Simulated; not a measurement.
# AlO+ (triplet): PBE0, B3LYP over a scan of the distance Al1–O2, cc-pVDZ

How well do these functionals follow the top wave-function level for AlO+ (triplet) over a scan of the distance Al1–O2?

Method: cc-pVDZ, all electrons in the functionals; program: unnamed code, Gaussian basis.

Plan: PBE0, B3LYP, at 1.389 Å; 1.522 Å; 1.733 Å; 1.920 Å; 2.166 Å; 2.424 Å; 2.745 Å; 3.283 Å; 3.853 Å; 4.691 Å; 5.869 Å.

12 further runs of the same task are left out: 12 for a known fault of the program. Runs told in other sessions of the task aren't counted.

### Step 1. What is computed

The geometry derives from a PBE0/def2-TZVP stationary point (not a proven minimum). One bond is set to the value named and the two fragments are kept rigid.

2 atoms, charge 1, spin multiplicity 3.

Atoms are counted from 1 here; the program's logs count them from 0.

Bond lengths: Al1–O2 1.733 Å.

No dispersion term is added. B3LYP takes the VWN-RPA correlation.

The geometry shown and the zero of energy belong to the point 1.733 Å. The yardstick, FCI, and other wave-function levels (R restricted, U unrestricted, valence and pair active spaces) come from earlier runs.

### Step 2. PBE0, 1.389 Å

Input file in.yaml:

```yaml
crystal:
  periodic: [false, false, false]
  atoms:
    - {symbol: Al, position_ang: [0.000000, 0.000000, 0.000000]}
    - {symbol: O, position_ang: [0.000000, 0.000000, 1.389000]}
basis:
  gaussian: {orbitals: cc-pVDZ}
total_charge: 1
magnetization: {spin_polarized: true, initial_magnetization: 2}
hamiltonian: {xc: {name: PBE0}}
output: {forces: true, orbitals: {seedname: orbitals}}
```

Started as:

```sh
> dft run in.yaml --threads 1 --pin off --events-out ev --progress --plain --max-ram 4096MiB --backend cpu
```

The log of the run:

```text
Functional definition: PBE0
  name "PBE0"
  cite "Adamo & Barone, J. Chem. Phys. 110, 6158 (1999) doi:10.1063/1.478522"
  cite "Perdew, Burke & Ernzerhof, Phys. Rev. Lett. 77, 3865 (1996) doi:10.1103/PhysRevLett.77.3865"
  parent pbe
  parameter a = 0.25
  parameter kappa = 0.804
  parameter beta = 0.06672455060314922
  exchange = (1 - a)*pbe_x(kappa = kappa, mu = beta*pi^2/3) + a*exact_x
  correlation = pbe_c(beta = beta)
312 factors; integrals over basis functions are off by at most 3.4e-4 eV
mean field evaluation 1: about -8612.5123 eV, gradient 5.3e1 eV
mean field evaluation 2: about -8560.1129 eV, gradient 1.1e2 eV
mean field evaluation 4: about -8624.1752 eV, gradient 9.4e-1 eV
mean field evaluation 8: about -8624.2090 eV, gradient 1.1e-2 eV
mean field evaluation 16: about -8624.2090 eV, gradient 1.2e-5 eV
mean field -8624.20898032 eV, -316.9338343278 hartree, gradient 1.2e-5 eV, S^2 2.001958; 1 other end points of the search recorded, 0 dependent functions left out
the calculation of the forces begins
reference -8624.20900480 eV, -316.9338352275 hartree; 11, 9 occupied and 21, 23 virtual orbitals, 312 factors
Total energy: -8624.20900480 eV, -316.9338352275 hartree
Atom 0 at     0.000000     0.000000     0.000000 Å, force    -0.000000    -0.000000   -23.672330 eV/Å
Atom 1 at     0.000000     0.000000     1.389000 Å, force     0.000000     0.000000    23.672330 eV/Å
Dipole moment:     0.000000     0.000000    -0.810174 e Å
```

It took 0.91 s on 1 thread of AMD EPYC 7R13, shared host.

From the report: ⟨S²⟩ of the determinant 2.002 (pure triplet: 2.00).

### Step 3. PBE0, 1.522 Å

Input file in.yaml:

```yaml
crystal:
  periodic: [false, false, false]
  atoms:
    - {symbol: Al, position_ang: [0.000000, 0.000000, 0.000000]}
    - {symbol: O, position_ang: [0.000000, 0.000000, 1.522000]}
basis:
  gaussian: {orbitals: cc-pVDZ}
total_charge: 1
magnetization: {spin_polarized: true, initial_magnetization: 2}
hamiltonian: {xc: {name: PBE0}}
output: {orbitals: {seedname: orbitals}}
```

Same command.

The log of the run:

```text
Functional definition: PBE0
  name "PBE0"
  cite "Adamo & Barone, J. Chem. Phys. 110, 6158 (1999) doi:10.1063/1.478522"
  cite "Perdew, Burke & Ernzerhof, Phys. Rev. Lett. 77, 3865 (1996) doi:10.1103/PhysRevLett.77.3865"
  parent pbe
  parameter a = 0.25
  parameter kappa = 0.804
  parameter beta = 0.06672455060314922
  exchange = (1 - a)*pbe_x(kappa = kappa, mu = beta*pi^2/3) + a*exact_x
  correlation = pbe_c(beta = beta)
309 factors; integrals over basis functions are off by at most 4.6e-4 eV
mean field evaluation 1: about -8614.6551 eV, gradient 5.2e1 eV
mean field evaluation 2: about -8541.5110 eV, gradient 1.2e2 eV
mean field evaluation 4: about -8626.3803 eV, gradient 1.3e0 eV
mean field evaluation 8: about -8626.4162 eV, gradient 2.0e-2 eV
mean field evaluation 16: about -8626.4162 eV, gradient 2.2e-5 eV
mean field -8626.41624282 eV, -317.0149497286 hartree, gradient 2.2e-5 eV, S^2 2.002795; 1 other end points of the search recorded, 0 dependent functions left out
reference -8626.41626703 eV, -317.0149506184 hartree; 11, 9 occupied and 21, 23 virtual orbitals, 309 factors
Total energy: -8626.41626703 eV, -317.0149506184 hartree
```

Run time: 0.64 s. Hardware: 1 thread of AMD EPYC 7R13, shared host.

From the report: ⟨S²⟩ of the determinant 2.003 (pure triplet: 2.00).

### Step 4. PBE0, 1.733 Å

Changes to in.yaml since step 3:

```diff
@@ -4,3 +4,3 @@
     - {symbol: Al, position_ang: [0.000000, 0.000000, 0.000000]}
-    - {symbol: O, position_ang: [0.000000, 0.000000, 1.522000]}
+    - {symbol: O, position_ang: [0.000000, 0.000000, 1.732900]}
 basis:
```

Same command.

The log of the run:

```text
Functional definition: PBE0
  name "PBE0"
  cite "Adamo & Barone, J. Chem. Phys. 110, 6158 (1999) doi:10.1063/1.478522"
  cite "Perdew, Burke & Ernzerhof, Phys. Rev. Lett. 77, 3865 (1996) doi:10.1103/PhysRevLett.77.3865"
  parent pbe
  parameter a = 0.25
  parameter kappa = 0.804
  parameter beta = 0.06672455060314922
  exchange = (1 - a)*pbe_x(kappa = kappa, mu = beta*pi^2/3) + a*exact_x
  correlation = pbe_c(beta = beta)
309 factors; integrals over basis functions are off by at most 6.5e-4 eV
mean field evaluation 1: about -8614.9293 eV, gradient 5.2e1 eV
mean field evaluation 2: about -8497.2595 eV, gradient 1.2e2 eV
mean field evaluation 4: about -8627.4754 eV, gradient 2.4e0 eV
mean field evaluation 8: about -8627.5414 eV, gradient 5.0e-2 eV
mean field evaluation 16: about -8627.5414 eV, gradient 2.8e-5 eV
mean field -8627.54144335 eV, -317.0563000856 hartree, gradient 2.8e-5 eV, S^2 2.006970; 0 other end points of the search recorded, 0 dependent functions left out
reference -8627.54146620 eV, -317.0563009254 hartree; 11, 9 occupied and 21, 23 virtual orbitals, 309 factors
Total energy: -8627.54146620 eV, -317.0563009254 hartree
```

Wall time 0.57 s (1 thread of AMD EPYC 7R13, shared host).

From the report: ⟨S²⟩ of the determinant 2.007 (pure triplet: 2.00).

### Step 5. PBE0, 1.920 Å

Input file in.yaml:

```yaml
crystal:
  periodic: [false, false, false]
  atoms:
    - {symbol: Al, position_ang: [0.000000, 0.000000, 0.000000]}
    - {symbol: O, position_ang: [0.000000, 0.000000, 1.920000]}
basis:
  gaussian: {orbitals: cc-pVDZ}
total_charge: 1
magnetization: {spin_polarized: true, initial_magnetization: 2}
hamiltonian: {xc: {name: PBE0}}
output: {forces: true, orbitals: {seedname: orbitals}}
```

Launched as before.

The log of the run, shortened:

```text
Functional definition: PBE0
  name "PBE0"
  cite "Adamo & Barone, J. Chem. Phys. 110, 6158 (1999) doi:10.1063/1.478522"
  cite "Perdew, Burke & Ernzerhof, Phys. Rev. Lett. 77, 3865 (1996) doi:10.1103/PhysRevLett.77.3865"
  parent pbe
[...]
309 factors; integrals over basis functions are off by at most 7.5e-4 eV
[...]
mean field -8627.48455916 eV, -317.0542096301 hartree, gradient 2.7e-5 eV, S^2 2.017210; 1 other end points of the search recorded, 0 dependent functions left out
[...]
reference -8627.48458118 eV, -317.0542104393 hartree; 11, 9 occupied and 21, 23 virtual orbitals, 309 factors
Total energy: -8627.48458118 eV, -317.0542104393 hartree
Atom 0 at     0.000000     0.000000     0.000000 Å, force     0.000000     0.000000     1.415912 eV/Å
Atom 1 at     0.000000     0.000000     1.920000 Å, force    -0.000000    -0.000000    -1.415912 eV/Å
Dipole moment:    -0.000000     0.000000    -0.987320 e Å
```

Wall time 0.7 s (1 thread of AMD EPYC 7R13, shared host).

From the report: ⟨S²⟩ of the determinant 2.017 (pure triplet: 2.00).

From 1.733 Å: +1.3 kcal/mol.

### Step 6. PBE0, 2.166 Å

Changes to in.yaml since step 5:

```diff
@@ -4,3 +4,3 @@
     - {symbol: Al, position_ang: [0.000000, 0.000000, 0.000000]}
-    - {symbol: O, position_ang: [0.000000, 0.000000, 1.920000]}
+    - {symbol: O, position_ang: [0.000000, 0.000000, 2.166000]}
 basis:
```

Same command.

The log of the run, shortened:

```text
Functional definition: PBE0
  name "PBE0"
  cite "Adamo & Barone, J. Chem. Phys. 110, 6158 (1999) doi:10.1063/1.478522"
  cite "Perdew, Burke & Ernzerhof, Phys. Rev. Lett. 77, 3865 (1996) doi:10.1103/PhysRevLett.77.3865"
  parent pbe
[...]
309 factors; integrals over basis functions are off by at most 7.4e-4 eV
[...]
mean field -8627.06621510 eV, -317.0388357695 hartree, gradient 4.6e-6 eV, S^2 2.032684; 1 other end points of the search recorded, 0 dependent functions left out
[...]
reference -8627.06623660 eV, -317.0388365595 hartree; 11, 9 occupied and 21, 23 virtual orbitals, 309 factors
Total energy: -8627.06623660 eV, -317.0388365595 hartree
Atom 0 at     0.000000     0.000000     0.000000 Å, force     0.000000     0.000000     1.608756 eV/Å
Atom 1 at     0.000000     0.000000     2.166000 Å, force    -0.000000    -0.000000    -1.608756 eV/Å
Dipole moment:    -0.000000     0.000000    -0.944430 e Å
```

Run time: 0.87 s. Hardware: 1 thread of AMD EPYC 7R13, shared host.

From the report: ⟨S²⟩ of the determinant 2.033 (pure triplet: 2.00).

From 1.733 Å: +11.0 kcal/mol.

### Step 7. PBE0, 2.424 Å

Changes to in.yaml since step 6:

```diff
@@ -4,3 +4,3 @@
     - {symbol: Al, position_ang: [0.000000, 0.000000, 0.000000]}
-    - {symbol: O, position_ang: [0.000000, 0.000000, 2.166000]}
+    - {symbol: O, position_ang: [0.000000, 0.000000, 2.424000]}
 basis:
```

The command is unchanged.

The log of the run, shortened:

```text
Functional definition: PBE0
  name "PBE0"
  cite "Adamo & Barone, J. Chem. Phys. 110, 6158 (1999) doi:10.1063/1.478522"
  cite "Perdew, Burke & Ernzerhof, Phys. Rev. Lett. 77, 3865 (1996) doi:10.1103/PhysRevLett.77.3865"
  parent pbe
[...]
309 factors; integrals over basis functions are off by at most 9.8e-4 eV
[...]
mean field -8626.80606268 eV, -317.0292753442 hartree, gradient 5.5e-6 eV, S^2 2.007622; 7 other end points of the search recorded, 0 dependent functions left out
[...]
reference -8626.80608255 eV, -317.0292760745 hartree; 11, 9 occupied and 21, 23 virtual orbitals, 309 factors
Total energy: -8626.80608255 eV, -317.0292760745 hartree
Atom 0 at     0.000000     0.000000     0.000000 Å, force    -0.000000    -0.000000    -0.102801 eV/Å
Atom 1 at     0.000000     0.000000     2.424000 Å, force     0.000000     0.000000     0.102801 eV/Å
Dipole moment:     0.050522    -0.000182    -0.574033 e Å
```

It took 2.7 s on 1 thread of AMD EPYC 7R13, shared host.

From the report: ⟨S²⟩ of the determinant 2.008 (pure triplet: 2.00).

From 1.733 Å: +17.0 kcal/mol.

Orbitals, density, ELF and potential are computed afterwards from the orbital file.

Frontier orbitals at PBE0/cc-pVDZ (alpha spin), with the share of their density that lies nearest to each atom:

| orbital | energy (eV) | lies on |
| --- | --- | --- |
| HOMO | -14.74 | Al1 87 %; O2 13 % |
| LUMO | -7.92 | Al1 95 % |

ELF in a plane through or near 2 of the atoms.

Ten even steps from '0' (0.00) to '9' (1.00):
```
0000000000000000000000000000
0000001233320000000000000000
0000146788763000000000000000
0002689999985100000000000000
0004899999995100000000000000
0037999999996200111111000000
0159999964466212344443200000
0289998410013325777776420000
0389993137621237876888630000
0499991167851248843798741000
0499991166751248854798741000
0389993147621237876888630000
0279998511113325667776420000
0159999964465212344443200000
0037999999996200111111000000
0004899999995100000000000000
0002689999985100000000000000
0000146788863000000000000000
0000001223210000000000000000
0000000000000000000000000000
```
The map spans 7.6 Å across and 5.2 Å up, centred on the molecule. Atoms in the plane (x, y in Å): Al1 (-1.2, 0.0), O2 (1.2, 0.0).

On the surface of density 0.002 e/bohr³ the electrostatic potential runs from 3.92 V near O2 to 8.06 V near Al1.

The spin density lies nearest to O2 95 %.

### Step 8. PBE0, 2.745 Å

Input file in.yaml:

```yaml
crystal:
  periodic: [false, false, false]
  atoms:
    - {symbol: Al, position_ang: [0.000000, 0.000000, 0.000000]}
    - {symbol: O, position_ang: [0.000000, 0.000000, 2.745000]}
basis:
  gaussian: {orbitals: cc-pVDZ}
total_charge: 1
magnetization: {spin_polarized: true, initial_magnetization: 2}
hamiltonian: {xc: {name: PBE0}}
output: {orbitals: {seedname: orbitals}}
```

The command is unchanged.

The log of the run, shortened:

```text
Functional definition: PBE0
  name "PBE0"
  cite "Adamo & Barone, J. Chem. Phys. 110, 6158 (1999) doi:10.1063/1.478522"
  cite "Perdew, Burke & Ernzerhof, Phys. Rev. Lett. 77, 3865 (1996) doi:10.1103/PhysRevLett.77.3865"
  parent pbe
[...]
309 factors; integrals over basis functions are off by at most 9.9e-4 eV
[...]
mean field -8626.83986581 eV, -317.0305175865 hartree, gradient 6.0e-6 eV, S^2 2.005818; 3 other end points of the search recorded, 0 dependent functions left out
reference -8626.83988651 eV, -317.0305183472 hartree; 11, 9 occupied and 21, 23 virtual orbitals, 309 factors
Total energy: -8626.83988651 eV, -317.0305183472 hartree
```

Wall time 1.4 s (1 thread of AMD EPYC 7R13, shared host).

From the report: ⟨S²⟩ of the determinant 2.006 (pure triplet: 2.00).

From 1.733 Å: +16.2 kcal/mol.

### Step 9. PBE0, 3.283 Å

Changes to in.yaml since step 8:

```diff
@@ -4,3 +4,3 @@
     - {symbol: Al, position_ang: [0.000000, 0.000000, 0.000000]}
-    - {symbol: O, position_ang: [0.000000, 0.000000, 2.745000]}
+    - {symbol: O, position_ang: [0.000000, 0.000000, 3.283000]}
 basis:
```

Same command.

The log of the run, shortened:

```text
Functional definition: PBE0
  name "PBE0"
  cite "Adamo & Barone, J. Chem. Phys. 110, 6158 (1999) doi:10.1063/1.478522"
  cite "Perdew, Burke & Ernzerhof, Phys. Rev. Lett. 77, 3865 (1996) doi:10.1103/PhysRevLett.77.3865"
  parent pbe
[...]
309 factors; integrals over basis functions are off by at most 1.0e-3 eV
[...]
mean field -8626.72704651 eV, -317.0263715537 hartree, gradient 3.1e-6 eV, S^2 2.004957; 3 other end points of the search recorded, 0 dependent functions left out
reference -8626.72706899 eV, -317.0263723797 hartree; 11, 9 occupied and 21, 23 virtual orbitals, 309 factors
Total energy: -8626.72706899 eV, -317.0263723797 hartree
```

Run time: 1.4 s. Hardware: 1 thread of AMD EPYC 7R13, shared host.

From the report: ⟨S²⟩ of the determinant 2.005 (pure triplet: 2.00).

From 1.733 Å: +18.8 kcal/mol.

Orbitals, density, ELF and potential are computed afterwards from the orbital file.

Frontier orbitals at PBE0/cc-pVDZ (alpha spin), with the share of their density that lies nearest to each atom:

| orbital | energy (eV) | lies on |
| --- | --- | --- |
| HOMO-1 | -15.88 | O2 55 %; Al1 45 % |
| HOMO | -15.09 | Al1 54 %; O2 46 % |
| LUMO | -8.01 | Al1 97 % |

ELF in a plane through or near 2 of the atoms.

Ten even steps from '0' (0.00) to '9' (1.00):
```
0000000000000000000000000000
0000001232100000000000000000
0000257787631000000000000000
0001799999974000000000000000
0003899999985100000000000000
0026999999997100111111100000
0048999644797101344444320000
0169994100187202677777640000
0289961376247214886689861000
0289951678527215892199872000
0289951667527215892199872000
0289961377247214886689861000
0169995111287202677777640000
0048999655697101344444320000
0026999999997100111111100000
0003999999995100000000000000
0001699999974000000000000000
0000246887631000000000000000
0000001222100000000000000000
0000000000000000000000000000
```
The map spans 8.5 Å across and 5.2 Å up, centred on the molecule. Atoms in the plane (x, y in Å): Al1 (-1.6, 0.0), O2 (1.6, 0.0).

log10 of the density (e/Å³) in the same plane.

Ten even steps from ' ' (-4.0) to '@' (1.7):
```
        ..................                              
      ....::::::::::::::......                          
    ....::::----------::::::..............              
  ....::------========----::::::::::::::::::....        
  ..::::----==========------::::::----------::..        
....::----====++++++======--------==========--::..      
..::::--====++++++++++++====--====++++++++++==--::      
..::----==++++******++++========++**********++==::..    
..::--==++++**##%%%%##++++====++**##%%%%##**++==--..    
..::--==++++**%%@@@@##++++====++**%%%%%%%%##**++--::    
..::--==++++**%%@@@@%%++++====++**%%%%@@%%##**++--::    
..::--==++++**##%%%%##++++====++**##%%%%##**++==--..    
..::----==++++********++========++**####****++==::..    
..::::--====++++++++++++====--====++++++++++==--::      
....::----====++++++======--------==========--::..      
  ..::::----==========------::::::----------::..        
  ....::------========----::::::::::::::::::....        
    ....::::----------::::::................            
      ....::::::::::::::......                          
        ..................                              
```
The map spans 8.5 Å across and 5.2 Å up, centred on the molecule. Atoms in the plane (x, y in Å): Al1 (-1.6, 0.0), O2 (1.6, 0.0).

On the surface of density 0.002 e/bohr³ the electrostatic potential runs from 2.83 V near O2 to 7.85 V near Al1.

The spin density lies nearest to O2 99 %.

### Step 10. PBE0, 3.853 Å

Input file in.yaml:

```yaml
crystal:
  periodic: [false, false, false]
  atoms:
    - {symbol: Al, position_ang: [0.000000, 0.000000, 0.000000]}
    - {symbol: O, position_ang: [0.000000, 0.000000, 3.853000]}
basis:
  gaussian: {orbitals: cc-pVDZ}
total_charge: 1
magnetization: {spin_polarized: true, initial_magnetization: 2}
hamiltonian: {xc: {name: PBE0}}
output: {forces: true, orbitals: {seedname: orbitals}}
```

Launched as before.

The log of the run, shortened:

```text
Functional definition: PBE0
  name "PBE0"
  cite "Adamo & Barone, J. Chem. Phys. 110, 6158 (1999) doi:10.1063/1.478522"
  cite "Perdew, Burke & Ernzerhof, Phys. Rev. Lett. 77, 3865 (1996) doi:10.1103/PhysRevLett.77.3865"
  parent pbe
[...]
309 factors; integrals over basis functions are off by at most 6.1e-4 eV
[...]
mean field -8626.60235258 eV, -317.0217891361 hartree, gradient 3.5e-7 eV, S^2 2.003735; 2 other end points of the search recorded, 0 dependent functions left out
[...]
reference -8626.60237471 eV, -317.0217899494 hartree; 11, 9 occupied and 21, 23 virtual orbitals, 309 factors
Total energy: -8626.60237471 eV, -317.0217899494 hartree
Atom 0 at     0.000000     0.000000     0.000000 Å, force     0.000000    -0.000000     0.183410 eV/Å
Atom 1 at     0.000000     0.000000     3.853000 Å, force    -0.000000     0.000000    -0.183410 eV/Å
Dipole moment:    -0.000000    -0.000000    -1.355451 e Å
```

Run time: 1.8 s. Hardware: 1 thread of AMD EPYC 7R13, shared host.

From the report: ⟨S²⟩ of the determinant 2.004 (pure triplet: 2.00).

From 1.733 Å: +21.7 kcal/mol.

### Step 11. PBE0, 4.691 Å

Changes to in.yaml since step 10:

```diff
@@ -4,3 +4,3 @@
     - {symbol: Al, position_ang: [0.000000, 0.000000, 0.000000]}
-    - {symbol: O, position_ang: [0.000000, 0.000000, 3.853000]}
+    - {symbol: O, position_ang: [0.000000, 0.000000, 4.691000]}
 basis:
```

Launched as before.

The log of the run, shortened:

```text
Functional definition: PBE0
  name "PBE0"
  cite "Adamo & Barone, J. Chem. Phys. 110, 6158 (1999) doi:10.1063/1.478522"
  cite "Perdew, Burke & Ernzerhof, Phys. Rev. Lett. 77, 3865 (1996) doi:10.1103/PhysRevLett.77.3865"
  parent pbe
[...]
309 factors; integrals over basis functions are off by at most 5.5e-4 eV
[...]
mean field -8626.49345773 eV, -317.0177873241 hartree, gradient 1.7e-8 eV, S^2 2.002531; 2 other end points of the search recorded, 0 dependent functions left out
[...]
reference -8626.49348056 eV, -317.0177881634 hartree; 11, 9 occupied and 21, 23 virtual orbitals, 309 factors
Total energy: -8626.49348056 eV, -317.0177881634 hartree
Atom 0 at     0.000000     0.000000     0.000000 Å, force    -0.000000    -0.000000     0.081754 eV/Å
Atom 1 at     0.000000     0.000000     4.691000 Å, force     0.000000     0.000000    -0.081754 eV/Å
Dipole moment:     0.000000    -0.000000    -1.744353 e Å
```

Run time: 2 s. Hardware: 1 thread of AMD EPYC 7R13, shared host.

From the report: ⟨S²⟩ of the determinant 2.003 (pure triplet: 2.00).

From 1.733 Å: +24.2 kcal/mol.

### Step 12. PBE0, 5.869 Å

Input file in.yaml:

```yaml
crystal:
  periodic: [false, false, false]
  atoms:
    - {symbol: Al, position_ang: [0.000000, 0.000000, 0.000000]}
    - {symbol: O, position_ang: [0.000000, 0.000000, 5.869000]}
basis:
  gaussian: {orbitals: cc-pVDZ}
total_charge: 1
magnetization: {spin_polarized: true, initial_magnetization: 2}
hamiltonian: {xc: {name: PBE0}}
output: {orbitals: {seedname: orbitals}}
```

The command is unchanged.

The log of the run, shortened:

```text
Functional definition: PBE0
  name "PBE0"
  cite "Adamo & Barone, J. Chem. Phys. 110, 6158 (1999) doi:10.1063/1.478522"
  cite "Perdew, Burke & Ernzerhof, Phys. Rev. Lett. 77, 3865 (1996) doi:10.1103/PhysRevLett.77.3865"
  parent pbe
[...]
309 factors; integrals over basis functions are off by at most 8.7e-5 eV
[...]
mean field -8626.44543462 eV, -317.0160225075 hartree, gradient 7.8e-6 eV, S^2 2.002000; 2 other end points of the search recorded, 0 dependent functions left out
reference -8626.44545905 eV, -317.0160234055 hartree; 11, 9 occupied and 21, 23 virtual orbitals, 309 factors
Total energy: -8626.44545905 eV, -317.0160234055 hartree
```

Wall time 1.6 s (1 thread of AMD EPYC 7R13, shared host).

From the report: ⟨S²⟩ of the determinant 2.002 (pure triplet: 2.00).

From 1.733 Å: +25.3 kcal/mol.

(Part 1 of 2 ends here.)
